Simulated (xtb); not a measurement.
xtb input (GFN2-xTB):

```bash
xtb mol.xyz --gfn 2 --sp --chrg 1 --uhf 1
```
mol.xyz:
```
8

C     -0.00019564     0.15550613     0.00202606
O      0.17957592     1.34436533     0.02150869
O     -1.24075127    -0.39145260    -0.00806867
H     -1.87281039     0.34435362     0.00369323
C      1.06723178    -0.89990501    -0.01278463
H      2.04521103    -0.42828240    -0.01861809
H      0.96507153    -1.53966993     0.86487500
H      0.94971371    -1.53330981    -0.89291883
```

Output:

```
-----------------------------------------------------------
     |                   =====================                   |
     |                           x T B                           |
     |                   =====================                   |
     |                         S. Grimme                         |
     |          Mulliken Center for Theoretical Chemistry        |
     |                    University of Bonn                     |
      -----------------------------------------------------------

   xtb is free software: you can redistribute it and/or modify it under
   the terms of the GNU Lesser General Public License as published by
   the Free Software Foundation, either version 3 of the License, or
   (at your option) any later version.

   xtb is distributed in the hope that it will be useful,
   but WITHOUT ANY WARRANTY; without even the implied warranty of
   MERCHANTABILITY or FITNESS FOR A PARTICULAR PURPOSE.  See the
   GNU Lesser General Public License for more details.

   Cite this work as:
   * C. Bannwarth, E. Caldeweyher, S. Ehlert, A. Hansen, P. Pracht,
     J. Seibert, S. Spicher, S. Grimme, WIREs Comput. Mol. Sci., 2020, 11,
     e01493. DOI: 10.1002/wcms.1493

   for GFN2-xTB:
   * C. Bannwarth, S. Ehlert and S. Grimme., J. Chem. Theory Comput., 2019,
     15, 1652-1671. DOI: 10.1021/acs.jctc.8b01176
   for GFN1-xTB:
   * S. Grimme, C. Bannwarth, P. Shushkov, J. Chem. Theory Comput., 2017,
     13, 1989-2009. DOI: 10.1021/acs.jctc.7b00118
   for GFN0-xTB:
   * P. Pracht, E. Caldeweyher, S. Ehlert, S. Grimme, ChemRxiv, 2019, preprint.
     DOI: 10.26434/chemrxiv.8326202.v1
   for GFN-FF:
   * S. Spicher and S. Grimme, Angew. Chem. Int. Ed., 2020, 59, 15665-15673.
     DOI: 10.1002/anie.202004239

   for ALPB and GBSA implicit solvation:
   * S. Ehlert, M. Stahn, S. Spicher, S. Grimme, J. Chem. Theory Comput.,
     2021, 17, 4250-4261. DOI: 10.1021/acs.jctc.1c00471

   for ddCOSMO and CPCM-X implicit solvation:
   * M. Stahn, S. Ehlert, S. Grimme, J. Phys. Chem. A,
     2023, XX, XXXX-XXXX. DOI: 10.1021/acs.jpca.3c04382

   for DFT-D4:
   * E. Caldeweyher, C. Bannwarth and S. Grimme, J. Chem. Phys., 2017,
     147, 034112. DOI: 10.1063/1.4993215
   * E. Caldeweyher, S. Ehlert, A. Hansen, H. Neugebauer, S. Spicher,
     C. Bannwarth and S. Grimme, J. Chem. Phys., 2019, 150, 154122.
     DOI: 10.1063/1.5090222
   * E. Caldeweyher, J.-M. Mewes, S. Ehlert and S. Grimme, Phys. Chem. Chem. Phys.
     2020, 22, 8499-8512. DOI: 10.1039/D0CP00502A

   for sTDA-xTB:
   * S. Grimme and C. Bannwarth, J. Chem. Phys., 2016, 145, 054103.
     DOI: 10.1063/1.4959605

   in the mass-spec context:
   * V. Asgeirsson, C. Bauer and S. Grimme, Chem. Sci., 2017, 8, 4879.
[...]
 SCC setup                      ...        0 min,  0.000 sec (  2.892%)
 Dispersion                     ...        0 min,  0.000 sec (  1.095%)
 classical contributions        ...        0 min,  0.000 sec (  0.614%)
 integral evaluation            ...        0 min,  0.001 sec ( 13.582%)
 iterations                     ...        0 min,  0.004 sec ( 50.981%)
 molecular gradient             ...        0 min,  0.002 sec ( 26.523%)
 printout                       ...        0 min,  0.000 sec (  4.038%)

         :::::::::::::::::::::::::::::::::::::::::::::::::::::
         ::                     SUMMARY                     ::
         :::::::::::::::::::::::::::::::::::::::::::::::::::::
         :: total energy             -13.879294080752 Eh    ::
         :: gradient norm              0.089540515635 Eh/a0 ::
         :: HOMO-LUMO gap              5.402310590383 eV    ::
         ::.................................................::
         :: SCC energy               -14.011754311424 Eh    ::
         :: -> isotropic ES            0.142393477171 Eh    ::
         :: -> anisotropic ES         -0.005528675437 Eh    ::
         :: -> anisotropic XC          0.002489139280 Eh    ::
         :: -> dispersion             -0.002221717171 Eh    ::
         :: repulsion energy           0.132460230672 Eh    ::
         :: add. restraining           0.000000000000 Eh    ::
         :: total charge               1.000000000000 e     ::
         :::::::::::::::::::::::::::::::::::::::::::::::::::::

           -------------------------------------------------
          |                Property Printout                |
           -------------------------------------------------

    * Orbital Energies and Occupations

         #    Occupation            Energy/Eh            Energy/eV
      -------------------------------------------------------------
         1        2.0000           -1.0379230             -28.2433
         2        2.0000           -1.0018232             -27.2610
         3        2.0000           -0.9385779             -25.5400
         4        2.0000           -0.8838198             -24.0500
         5        2.0000           -0.8739063             -23.7802
         6        2.0000           -0.8650408             -23.5390
         7        2.0000           -0.8298631             -22.5817
         8        2.0000           -0.7771775             -21.1481
         9        2.0000           -0.7601169             -20.6838
        10        1.9997           -0.7374973             -20.0683
        11        1.9929           -0.7345212             -19.9873
        12        1.0075           -0.7251882             -19.7334 (HOMO)
        13                         -0.5266569             -14.3311 (LUMO)
Note: The following floating-point exceptions are signalling: IEEE_UNDERFLOW_FLAG IEEE_DENORMAL
normal termination of xtb
        14                         -0.1890483              -5.1443
        15                         -0.1046392              -2.8474
        16                         -0.0782836              -2.1302
        17                         -0.0710409              -1.9331
        18                         -0.0363492              -0.9891
        19                          0.0021863               0.0595
        20                          0.3424409               9.3183
      -------------------------------------------------------------
                  HL-Gap            0.1985313 Eh            5.4023 eV
             Fermi-level           -0.6778783 Eh          -18.4460 eV

     #   Z          covCN         q      C6AA      α(0)
     1   6 C        2.686     0.408    20.126     7.342
     2   8 O        0.856    -0.057    15.892     5.345
     3   8 O        1.659    -0.237    17.948     5.719
     4   1 H        0.805     0.400     0.485     1.094
     5   6 C        3.752    -0.121    22.870     6.820
     6   1 H        0.925     0.175     1.237     1.739
     7   1 H        0.924     0.216     1.020     1.580
     8   1 H        0.924     0.216     1.019     1.579

 Mol. C6AA /au·bohr⁶  :        451.514894
 Mol. C8AA /au·bohr⁸  :       9956.586033
 Mol. α(0) /au        :         31.216583

Wiberg/Mayer (AO) data.
largest (>0.10) Wiberg bond orders for each atom

 ---------------------------------------------------------------------------
     #   Z sym  total        # sym  WBO       # sym  WBO       # sym  WBO
 ---------------------------------------------------------------------------
     1   6 C    3.911 --     2 O    1.802     3 O    1.211     5 C    0.851
     2   8 O    2.281 --     1 C    1.802     3 O    0.194     5 C    0.194
     3   8 O    2.312 --     1 C    1.211     4 H    0.820     2 O    0.194
     4   1 H    0.840 --     3 O    0.820
     5   6 C    3.801 --     6 H    0.953     8 H    0.871     7 H    0.871
                             1 C    0.851     2 O    0.194
     6   1 H    0.965 --     5 C    0.953
     7   1 H    0.951 --     5 C    0.871
     8   1 H    0.951 --     5 C    0.871
 ---------------------------------------------------------------------------

Topologies differ in total number of bonds
Writing topology from bond orders to xtbtopo.mol

molecular dipole:
                 x           y           z       tot (Debye)
 q only:        0.337      -0.781      -0.009
   full:        0.252      -0.677      -0.007       1.836
molecular quadrupole (traceless):
                xx          xy          yy          xz          yz          zz
 q only:        5.073      -5.680      -1.091      -0.072       0.035      -3.982
  q+dip:        4.937      -6.702      -1.633      -0.088       0.011      -3.304
   full:        5.245      -6.967      -2.252      -0.092      -0.004      -2.993

           -------------------------------------------------
          | TOTAL ENERGY              -13.879294080752 Eh   |
          | GRADIENT NORM               0.089540515635 Eh/α |
          | HOMO-LUMO GAP               5.402310590383 eV   |
           -------------------------------------------------

------------------------------------------------------------------------
------------------------------------------------------------------------
 total:
 SCF:
```
